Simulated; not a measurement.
# C₂H₆Mg: single points with varied inputs

How do the results and run time of C₂H₆Mg respond when the settings are drawn wide?

Method: the settings change from run to run; program: unnamed code, Gaussian basis.

### Step 1. The geometry

An earlier PBE0-D4 in a triple-zeta def2 set relaxation fixed the geometry.

SMILES `[CH3][Mg][CH3]`, 9 atoms, charge 0, spin multiplicity 1.

Atoms are counted from 1 here; the program's logs count them from 0.

Bond lengths: C1–Mg2 2.088 Å, C1–H4 1.095 Å, C1–H5 1.095 Å, C1–H6 1.095 Å, Mg2–C3 2.088 Å, C3–H7 1.095 Å, C3–H8 1.095 Å, C3–H9 1.095 Å. Angles: Mg2–C1–H4 112.0°, Mg2–C1–H5 111.9°, Mg2–C1–H6 111.9°, H4–C1–H5 106.9°, H4–C1–H6 106.9°, H5–C1–H6 106.9°, C1–Mg2–C3 179.8°, Mg2–C3–H7 112.0°, Mg2–C3–H8 111.9°, Mg2–C3–H9 111.9°, H7–C3–H8 106.9°, H7–C3–H9 106.9°, H8–C3–H9 106.9°.

As a file:

```
C    -1.0326    1.3937   -1.1492
Mg    0.0070   -0.0078   -0.0025
C     1.0517   -1.4046    1.1453
H    -1.9487    0.9745   -1.5788
H    -0.4304    1.7655   -1.9852
H    -1.3291    2.2667   -0.5579
H     0.6105   -2.4047    1.0767
H     2.0961   -1.4952    0.8278
H     1.0642   -1.1345    2.2066
```

### Step 2. wB97X/aug-pcseg-2

This run has charge +1, multiplicity 2.

The input, in.yaml:

```yaml
crystal:
  periodic: [false, false, false]
  atoms:
    - {symbol: C, position_ang: [-1.032615, 1.393738, -1.149207]}
    - {symbol: Mg, position_ang: [0.006989, -0.007786, -0.002544]}
    - {symbol: C, position_ang: [1.051684, -1.404585, 1.145250]}
    - {symbol: H, position_ang: [-1.948741, 0.974458, -1.578785]}
    - {symbol: H, position_ang: [-0.430427, 1.765477, -1.985197]}
    - {symbol: H, position_ang: [-1.329104, 2.266746, -0.557895]}
    - {symbol: H, position_ang: [0.610490, -2.404718, 1.076687]}
    - {symbol: H, position_ang: [2.096074, -1.495170, 0.827840]}
    - {symbol: H, position_ang: [1.064151, -1.134459, 2.206650]}
basis:
  gaussian: {orbitals: aug-pcseg-2}
total_charge: 1
magnetization: {spin_polarized: true, initial_magnetization: 1}
hamiltonian: {xc: {name: wB97X}}
```

On the command line:

```console
dft run in.yaml --threads 4 --pin off --events-out ev --progress --plain --max-ram 10444MiB
```

Output:

```text
Functional definition: wB97X
  name "wB97X"
  cite "Chai & Head-Gordon, J. Chem. Phys. 128, 084106 (2008) doi:10.1063/1.2834918"
  cite "Becke, J. Chem. Phys. 107, 8554 (1997) doi:10.1063/1.475007"
  parameter omega = 0.3/bohr
  parameter cx = 0.157706
  parameter cx1 = 0.726479
  parameter cx2 = 1.04760
  parameter cx3 = -5.70635
  parameter cx4 = 13.2794
  parameter css1 = -4.33879
  parameter css2 = 18.2308
  parameter css3 = -31.7430
  parameter css4 = 17.2901
  parameter cos1 = 2.37031
  parameter cos2 = -11.3995
  parameter cos3 = 6.58405
  parameter cos4 = -3.78132
  # The coefficients of nought are those of the uniform gas.
  exchange = spin_sum(e_x_unif_sr(omega)*poly(b97_u_x, 1 - cx, cx1, cx2, cx3, cx4)) + cx*exact_x_sr(omega)
      + exact_x_lr(omega)
  correlation = spin_sum(e_c_pw_same_spin*poly(b97_u_same, 1, css1, css2, css3, css4))
      + integral(e_c_pw_opposite_spin*poly(b97_u_opposite, 1, cos1, cos2, cos3, cos4))
1044 factors; their error is unknown
563 factors; integrals over basis functions are off by at most 1.4e-5 eV
mean field evaluation 1: about -7598.9072 eV, gradient 4.3e1 eV
mean field evaluation 2: about -7603.7148 eV, gradient 2.8e1 eV
mean field evaluation 4: about -7607.4962 eV, gradient 4.8e-1 eV
mean field evaluation 8: about -7607.5096 eV, gradient 2.8e-1 eV
mean field evaluation 16: about -7607.5099 eV, gradient 7.6e-5 eV
mean field -7607.50989256 eV, -279.5708319961 hartree, gradient 6.3e-5 eV, S^2 0.793287; 2 other end points of the search recorded, 0 dependent functions left out
reference -7607.50985145 eV, -279.5708304853 hartree; 15, 14 occupied and 243, 244 virtual orbitals, 1044 factors
Total energy: -7607.50985145 eV, -279.5708304853 hartree
```

Run time: 16 s. Hardware: 4 threads of Intel Xeon Platinum 8488C, shared host; peak memory 1.2 GiB.

⟨S²⟩ 0.793.

### Step 3. HSE06/def2-SVP

Changes to in.yaml since step 2:

```diff
@@ -13,5 +13,4 @@
 basis:
-  gaussian: {orbitals: aug-pcseg-2}
-total_charge: 1
-magnetization: {spin_polarized: true, initial_magnetization: 1}
-hamiltonian: {xc: {name: wB97X}}
+  gaussian: {orbitals: def2-SVP}
+hamiltonian: {xc: {name: HSE06}}
+output: {forces: true}
```

The command is unchanged.

Output, cut to the lines that bear on the results:

```text
Functional definition: HSE06
  name "HSE06"
  cite "Heyd, Scuseria & Ernzerhof, J. Chem. Phys. 118, 8207 (2003) doi:10.1063/1.1564060"
  cite "Krukau, Vydrov, Izmaylov & Scuseria, J. Chem. Phys. 125, 224106 (2006) doi:10.1063/1.2404663"
  cite "Heyd & Scuseria, J. Chem. Phys. 120, 7274 (2004) doi:10.1063/1.1668634"
  cite "Ernzerhof & Perdew, J. Chem. Phys. 109, 3313 (1998) doi:10.1063/1.476928"
  cite "Perdew, Burke & Ernzerhof, Phys. Rev. Lett. 77, 3865 (1996) doi:10.1103/PhysRevLett.77.3865"
  parent pbe
[...]
  # The whole range is PBE's own exchange, as in plane waves. The composition of these papers is wPBEh.
[...]
754 factors; integrals over basis functions are off by at most 1.1e-3 eV
83 factors; integrals over basis functions are off by at most 1.9e-6 eV
[...]
Total energy: -7606.41460694 eV, -279.5305809920 hartree
Atom 0 at    -1.032615     1.393738    -1.149207 Å, force     0.115056    -0.156219     0.127405 eV/Å
Atom 1 at     0.006989    -0.007786    -0.002544 Å, force     0.000963     0.000931     0.000184 eV/Å
Atom 2 at     1.051684    -1.404585     1.145250 Å, force    -0.116595     0.154845    -0.127676 eV/Å
Atom 3 at    -1.948741     0.974458    -1.578785 Å, force    -0.254166    -0.107878    -0.122209 eV/Å
Atom 4 at    -0.430427     1.765477    -1.985197 Å, force     0.158456     0.108096    -0.233057 eV/Å
Atom 5 at    -1.329104     2.266746    -0.557895 Å, force    -0.085939     0.244273     0.155009 eV/Å
Atom 6 at     0.610490    -2.404718     1.076687 Å, force    -0.115498    -0.278662    -0.013430 eV/Å
Atom 7 at     2.096074    -1.495170     0.827840 Å, force     0.289147    -0.031822    -0.080500 eV/Å
Atom 8 at     1.064151    -1.134459     2.206650 Å, force     0.008576     0.066436     0.294275 eV/Å
Dipole moment:    -0.001239    -0.001149    -0.000273 e Å
```

It took 0.6 s on 4 threads of Intel Xeon Platinum 8488C, shared host; peak memory 0.34 GiB.

Largest force 0.302 eV/Å, dipole 0.01 D.

### Step 4. PBEsol/6-31G

This run has D4 dispersion, high accuracy, the search for lower states set to light.

Changes to in.yaml since step 3:

```diff
@@ -13,4 +13,5 @@
 basis:
-  gaussian: {orbitals: def2-SVP}
-hamiltonian: {xc: {name: HSE06}}
-output: {forces: true}
+  gaussian: {orbitals: 6-31G}
+hamiltonian: {xc: {name: PBEsol}, dispersion: d4}
+accuracy: high
+scf: {lower_state_search: light}
```

Same command.

Output:

```text
Functional definition: PBEsol
  name "PBEsol"
  cite "Perdew et al., Phys. Rev. Lett. 100, 136406 (2008) doi:10.1103/PhysRevLett.100.136406"
  cite "Perdew, Burke & Ernzerhof, Phys. Rev. Lett. 77, 3865 (1996) doi:10.1103/PhysRevLett.77.3865"
  parent pbesol
  exchange = pbesol_x
  correlation = pbesol_c
1103 factors; integrals over basis functions are off by at most 5.9e-9 eV
mean field evaluation 1: about -7571.5483 eV, gradient 7.5e1 eV
mean field evaluation 2: about -7550.3075 eV, gradient 1.0e2 eV
mean field evaluation 4: about -7586.3500 eV, gradient 3.2e-1 eV
mean field evaluation 8: about -7586.3342 eV, gradient 7.6e-3 eV
mean field evaluation 16: about -7586.3342 eV, gradient 9.3e-8 eV
mean field -7586.33417274 eV, -278.7926386462 hartree, gradient 1.7e-8 eV, S^2 0.000000; 0 other end points of the search recorded, 0 dependent functions left out
reference -7586.33417776 eV, -278.7926388308 hartree; 15, 15 occupied and 28, 28 virtual orbitals, 1103 factors
Total energy: -7586.36690529 eV, -278.7938415451 hartree
```

It took 0.7 s on 4 threads of Intel Xeon Platinum 8488C, shared host; peak memory 0.34 GiB.

### Step 5. PBE0-DH/6-31++G**

This run has charge +1, multiplicity 2, finite nuclei.

Changes to in.yaml since step 4:

```diff
@@ -13,5 +13,5 @@
 basis:
-  gaussian: {orbitals: 6-31G}
-hamiltonian: {xc: {name: PBEsol}, dispersion: d4}
-accuracy: high
-scf: {lower_state_search: light}
+  gaussian: {orbitals: "6-31++G**", nuclear_model: gaussian}
+total_charge: 1
+magnetization: {spin_polarized: true, initial_magnetization: 1}
+hamiltonian: {xc: {name: PBE0-DH}}
```

Same command.

Output, cut to the lines that bear on the results:

```text
Functional definition: PBE0-DH
  name "PBE0-DH"
  cite "Brémond & Adamo, J. Chem. Phys. 135, 024106 (2011) doi:10.1063/1.3604569"
  cite "Perdew, Burke & Ernzerhof, Phys. Rev. Lett. 77, 3865 (1996) doi:10.1103/PhysRevLett.77.3865"
[...]
860 factors; integrals over basis functions are off by at most 1.4e-3 eV
[...]
mean field -7599.34724554 eV, -279.2708602510 hartree, gradient 8.5e-6 eV, S^2 0.809144; 0 other end points of the search recorded, 0 dependent functions left out
3 core orbitals not correlated: weight in the atoms' cores, before any rotation towards them, 1.000 or more for the frozen orbitals, at most 0.000 for the correlated occupied ones
reference -7599.34728248 eV, -279.2708616086 hartree; 12, 11 occupied and 82, 83 virtual orbitals, 860 factors
second order -10.83881504 eV of doubles, -0.00000000 eV of singles
Total energy: -7600.70213436 eV, -279.3206514968 hartree
```

Wall time 1.1 s (4 threads of Intel Xeon Platinum 8488C, shared host); peak memory 0.34 GiB.

⟨S²⟩ 0.809.

### Step 6. r2SCAN50/def2-mTZVP

Options: density fitting with def2-universal-jkfit, the search for lower states set to full.

Changes to in.yaml since step 5:

```diff
@@ -13,5 +13,4 @@
 basis:
-  gaussian: {orbitals: "6-31++G**", nuclear_model: gaussian}
-total_charge: 1
-magnetization: {spin_polarized: true, initial_magnetization: 1}
-hamiltonian: {xc: {name: PBE0-DH}}
+  gaussian: {orbitals: def2-mTZVP, fitting: {mean_field: def2-universal-jkfit}}
+hamiltonian: {xc: {name: r2SCAN50}}
+scf: {lower_state_search: full}
```

The command is unchanged.

Output, cut to the lines that bear on the results:

```text
Functional definition: r2SCAN50
  name "r2SCAN50"
  cite "Bursch, Neugebauer, Ehlert & Grimme, J. Chem. Phys. 156, 134105 (2022) doi:10.1063/5.0086040"
  cite "Furness, Kaplan, Ning, Perdew & Sun, J. Phys. Chem. Lett. 11, 8208 (2020) doi:10.1021/acs.jpclett.0c02405"
  cite "Furness, Kaplan, Ning, Perdew & Sun, J. Phys. Chem. Lett. 11, 9248 (2020) doi:10.1021/acs.jpclett.0c03077"
  parent r2scan
[...]
370 factors; integrals over basis functions are off by at most 3.6e-1 eV
[...]
mean field -7613.52097578 eV, -279.7917352300 hartree, gradient 2.4e-5 eV, S^2 0.000000; 0 other end points of the search recorded, 0 dependent functions left out
reference -7613.52098337 eV, -279.7917355088 hartree; 15, 15 occupied and 55, 55 virtual orbitals, 370 factors
Total energy: -7613.52098337 eV, -279.7917355088 hartree
```

Run time: 0.65 s. Hardware: 4 threads of Intel Xeon Platinum 8488C, shared host; peak memory 0.34 GiB.

### Step 7. B3LYP/6-31G*

Set apart from the defaults: atoms shaken by 0.08 Å, D4 dispersion, the search for lower states set to off.

The input, in.yaml:

```yaml
crystal:
  periodic: [false, false, false]
  atoms:
    - {symbol: C, position_ang: [-1.074743, 1.460436, -1.158100]}
    - {symbol: Mg, position_ang: [-0.120075, -0.093347, 0.203744]}
    - {symbol: C, position_ang: [1.064948, -1.496472, 1.276999]}
    - {symbol: H, position_ang: [-1.899777, 0.949621, -1.661855]}
    - {symbol: H, position_ang: [-0.423136, 1.833792, -1.897435]}
    - {symbol: H, position_ang: [-1.411537, 2.079166, -0.619242]}
    - {symbol: H, position_ang: [0.603090, -2.498961, 1.060667]}
    - {symbol: H, position_ang: [2.067647, -1.540980, 0.902997]}
    - {symbol: H, position_ang: [1.113391, -1.114818, 2.272092]}
basis:
  gaussian: {orbitals: "6-31G*"}
hamiltonian: {xc: {name: B3LYP}, dispersion: d4}
scf: {lower_state_search: off}
```

The command is unchanged.

Output, cut to the lines that bear on the results:

```text
Functional definition: B3LYP
  name "B3LYP"
  cite "Stephens, Devlin, Chabalowski & Frisch, J. Phys. Chem. 98, 11623 (1994) doi:10.1021/j100096a001"
  cite "Becke, Phys. Rev. A 38, 3098 (1988) doi:10.1103/PhysRevA.38.3098"
  cite "Lee, Yang & Parr, Phys. Rev. B 37, 785 (1988) doi:10.1103/PhysRevB.37.785"
  cite "Vosko, Wilk & Nusair, Can. J. Phys. 58, 1200 (1980) doi:10.1139/p80-159"
[...]
614 factors; integrals over basis functions are off by at most 6.0e-4 eV
[...]
mean field -7614.75315906 eV, -279.8370171305 hartree, gradient 4.4e-6 eV, S^2 0.000000; 0 other end points of the search recorded, 0 dependent functions left out
reference -7614.75341682 eV, -279.8370266031 hartree; 15, 15 occupied and 46, 46 virtual orbitals, 614 factors
Total energy: -7614.90749156 eV, -279.8426887450 hartree
Checks for a lower state left out: stability, starts, cluster_reference, orbital_swaps, neighbouring_geometries, increment
```

It took 0.3 s on 4 threads of Intel Xeon Platinum 8488C, shared host; peak memory 0.34 GiB.

### Step 8. BLYP/def2-TZVPD

Set apart from the defaults: atoms shaken by 0.03 Å, D3(BJ) with three-body dispersion.

The input, in.yaml:

```yaml
crystal:
  periodic: [false, false, false]
  atoms:
    - {symbol: C, position_ang: [-1.086229, 1.418731, -1.144714]}
    - {symbol: Mg, position_ang: [-0.028930, -0.021051, -0.024729]}
    - {symbol: C, position_ang: [1.094712, -1.361355, 1.116541]}
    - {symbol: H, position_ang: [-1.934167, 1.066923, -1.587037]}
    - {symbol: H, position_ang: [-0.444759, 1.756653, -1.984891]}
    - {symbol: H, position_ang: [-1.331674, 2.321090, -0.573226]}
    - {symbol: H, position_ang: [0.621368, -2.427885, 1.090552]}
    - {symbol: H, position_ang: [2.158877, -1.518995, 0.865953]}
    - {symbol: H, position_ang: [1.078979, -1.120353, 2.223398]}
basis:
  gaussian: {orbitals: def2-TZVPD}
hamiltonian: {xc: {name: BLYP}, dispersion: d3bjatm}
output: {forces: true}
```

Launched as before.

Output, cut to the lines that bear on the results:

```text
Functional definition: BLYP
  name "BLYP"
  cite "Becke, Phys. Rev. A 38, 3098 (1988) doi:10.1103/PhysRevA.38.3098"
  cite "Lee, Yang & Parr, Phys. Rev. B 37, 785 (1988) doi:10.1103/PhysRevB.37.785"
[...]
962 factors; their error is unknown
[...]
mean field -7615.39434295 eV, -279.8605802036 hartree, gradient 6.5e-5 eV, S^2 0.000000; 0 other end points of the search recorded, 0 dependent functions left out
[...]
reference -7615.39475948 eV, -279.8605955110 hartree; 15, 15 occupied and 148, 148 virtual orbitals, 962 factors
Total energy: -7615.65583728 eV, -279.8701899432 hartree
Atom 0 at    -1.086229     1.418731    -1.144714 Å, force     2.757890     1.052360     0.832231 eV/Å
Atom 1 at    -0.028930    -0.021051    -0.024729 Å, force     0.018933     0.138537    -0.027406 eV/Å
Atom 2 at     1.094712    -1.361355     1.116541 Å, force    -0.471709    -1.615292     1.066924 eV/Å
Atom 3 at    -1.934167     1.066923    -1.587037 Å, force    -2.718052    -1.124421    -1.191138 eV/Å
Atom 4 at    -0.444759     1.756653    -1.984891 Å, force     0.026629    -0.035357     0.200654 eV/Å
Atom 5 at    -1.331674     2.321090    -0.573226 Å, force    -0.056108     0.050318     0.140265 eV/Å
Atom 6 at     0.621368    -2.427885     1.090552 Å, force     0.589953     1.401051    -0.105348 eV/Å
Atom 7 at     2.158877    -1.518995     0.865953 Å, force    -0.151524     0.131880    -0.100716 eV/Å
Atom 8 at     1.078979    -1.120353     2.223398 Å, force     0.003988     0.000924    -0.815467 eV/Å
Dipole moment:    -0.039985    -0.021694    -0.024090 e Å
```

It took 1 s on 4 threads of Intel Xeon Platinum 8488C, shared host; peak memory 0.34 GiB.

Largest force 3.173 eV/Å, dipole 0.25 D.

### Step 9. CAM-B3LYP/6-31G*

Options: relativity set to none.

The input, in.yaml:

```yaml
crystal:
  periodic: [false, false, false]
  atoms:
    - {symbol: C, position_ang: [-1.032615, 1.393738, -1.149207]}
    - {symbol: Mg, position_ang: [0.006989, -0.007786, -0.002544]}
    - {symbol: C, position_ang: [1.051684, -1.404585, 1.145250]}
    - {symbol: H, position_ang: [-1.948741, 0.974458, -1.578785]}
    - {symbol: H, position_ang: [-0.430427, 1.765477, -1.985197]}
    - {symbol: H, position_ang: [-1.329104, 2.266746, -0.557895]}
    - {symbol: H, position_ang: [0.610490, -2.404718, 1.076687]}
    - {symbol: H, position_ang: [2.096074, -1.495170, 0.827840]}
    - {symbol: H, position_ang: [1.064151, -1.134459, 2.206650]}
basis:
  gaussian: {orbitals: "6-31G*"}
hamiltonian: {xc: {name: CAM-B3LYP}, pseudopotentials: {relativity: none}}
output: {forces: true}
```

Launched as before.

Output, cut to the lines that bear on the results:

```text
Functional definition: CAM-B3LYP
  name "CAM-B3LYP"
  cite "Yanai, Tew & Handy, Chem. Phys. Lett. 393, 51 (2004) doi:10.1016/j.cplett.2004.06.011"
  cite "Iikura, Tsuneda, Yanai & Hirao, J. Chem. Phys. 115, 3540 (2001) doi:10.1063/1.1383587"
  cite "Becke, Phys. Rev. A 38, 3098 (1988) doi:10.1103/PhysRevA.38.3098"
  cite "Lee, Yang & Parr, Phys. Rev. B 37, 785 (1988) doi:10.1103/PhysRevB.37.785"
  cite "Vosko, Wilk & Nusair, Can. J. Phys. 58, 1200 (1980) doi:10.1139/p80-159"
[...]
  # Exact exchange under (alpha + beta erf(omega r))/r, Becke's under what is left of 1/r.
[...]
613 factors; integrals over basis functions are off by at most 6.4e-4 eV
267 factors; integrals over basis functions are off by at most 3.8e-5 eV
[...]
mean field -7614.01494635 eV, -279.8098883138 hartree, gradient 6.7e-5 eV, S^2 0.000000; 0 other end points of the search recorded, 0 dependent functions left out
[...]
Total energy: -7614.01507312 eV, -279.8098929724 hartree
Atom 0 at    -1.032615     1.393738    -1.149207 Å, force     0.055246    -0.074598     0.061033 eV/Å
Atom 1 at     0.006989    -0.007786    -0.002544 Å, force     0.000766     0.000744     0.000140 eV/Å
Atom 2 at     1.051684    -1.404585     1.145250 Å, force    -0.055627     0.074304    -0.061048 eV/Å
Atom 3 at    -1.948741     0.974458    -1.578785 Å, force    -0.036264     0.000047    -0.022897 eV/Å
Atom 4 at    -0.430427     1.765477    -1.985197 Å, force     0.007666     0.024118    -0.035171 eV/Å
Atom 5 at    -1.329104     2.266746    -0.557895 Å, force    -0.018511     0.038601     0.006357 eV/Å
Atom 6 at     0.610490    -2.404718     1.076687 Å, force    -0.003793    -0.041914     0.008206 eV/Å
Atom 7 at     2.096074    -1.495170     0.827840 Å, force     0.040280    -0.015994     0.001704 eV/Å
Atom 8 at     1.064151    -1.134459     2.206650 Å, force     0.010237    -0.005308     0.041677 eV/Å
Dipole moment:    -0.001225    -0.001136    -0.000270 e Å
```

Wall time 0.6 s (4 threads of Intel Xeon Platinum 8488C, shared host); peak memory 0.34 GiB.

Largest force 0.111 eV/Å, dipole 0.01 D.

### Step 10. PBE0/def2-SVPD

This run has charge -1, multiplicity 2, restricted open-shell orbitals, atoms shaken by 0.15 Å, finite nuclei, relativity set to none, the search for lower states set to off.

The input, in.yaml:

```yaml
crystal:
  periodic: [false, false, false]
  atoms:
    - {symbol: C, position_ang: [-1.077881, 1.513884, -0.916076]}
    - {symbol: Mg, position_ang: [-0.096042, 0.005685, -0.081355]}
    - {symbol: C, position_ang: [1.295566, -1.309722, 0.884275]}
    - {symbol: H, position_ang: [-2.181227, 0.956314, -1.719831]}
    - {symbol: H, position_ang: [-0.428745, 1.902352, -1.946822]}
    - {symbol: H, position_ang: [-1.292721, 1.986786, -0.566640]}
    - {symbol: H, position_ang: [0.492762, -2.417728, 1.174977]}
    - {symbol: H, position_ang: [2.136231, -1.503187, 1.274532]}
    - {symbol: H, position_ang: [1.149097, -1.061680, 2.378933]}
basis:
  gaussian: {orbitals: def2-SVPD, nuclear_model: gaussian}
total_charge: -1
magnetization: {spin_polarized: false, initial_magnetization: 1}
hamiltonian: {xc: {name: PBE0}, pseudopotentials: {relativity: none}}
scf: {lower_state_search: off}
```

Launched as before.

Output, cut to the lines that bear on the results:

```text
Functional definition: PBE0
  name "PBE0"
  cite "Adamo & Barone, J. Chem. Phys. 110, 6158 (1999) doi:10.1063/1.478522"
  cite "Perdew, Burke & Ernzerhof, Phys. Rev. Lett. 77, 3865 (1996) doi:10.1103/PhysRevLett.77.3865"
  parent pbe
[...]
930 factors; their error is unknown
[...]
mean field -7590.34035437 eV, -278.9398631056 hartree, gradient 3.3e-6 eV, S^2 0.750000; 0 other end points of the search recorded, 0 dependent functions left out
reference -7590.34041549 eV, -278.9398653516 hartree; 16, 15 occupied and 93, 94 virtual orbitals, 930 factors
Total energy: -7590.34041549 eV, -278.9398653516 hartree
Checks for a lower state left out: stability, starts, cluster_reference, orbital_swaps, neighbouring_geometries, increment
```

Run time: 0.75 s. Hardware: 4 threads of Intel Xeon Platinum 8488C, shared host; peak memory 0.34 GiB.

### Step 11. All runs side by side

```csv
level,charge,multiplicity,geometry,functions,energy (eV),time
wB97X/aug-pcseg-2,1,2,relaxed,258,-7607.510,16 s
HSE06/def2-SVP,0,1,relaxed,76,-7606.415,0.6 s
PBEsol/6-31G,0,1,relaxed,43,-7586.367,0.7 s
PBE0-DH/6-31++G**,1,2,relaxed,97,-7600.702,1.1 s
r2SCAN50/def2-mTZVP,0,1,relaxed,70,-7613.521,0.65 s
B3LYP/6-31G*,0,1,shaken,61,-7614.907,0.3 s
BLYP/def2-TZVPD,0,1,shaken,163,-7615.656,1 s
CAM-B3LYP/6-31G*,0,1,relaxed,61,-7614.015,0.6 s
PBE0/def2-SVPD,-1,2,shaken,109,-7590.340,0.75 s
```

### Step 12. What came out

| quantity | value |
| --- | --- |
| runs | 9 |
| quickest | B3LYP/6-31G*, 0.3 s |
| slowest | wB97X/aug-pcseg-2, 16 s |
| spread of total energies, same state and geometry | 27.6 eV |
| dipole, same state and geometry | 0.01 to 0.01 D |

Run time spans a factor of 52, from B3LYP/6-31G* to wB97X/aug-pcseg-2. The jobs differ in tasks and options as well as level. The totals spread over 28 eV; they can't be compared across methods or bases. At the PBE0-D4/def2-TZVP geometry and in the same state, runs without warnings or point charges leave forces up to 0.30 eV/Å (HSE06/def2-SVP), against 3.2 eV/Å where the atoms were moved.
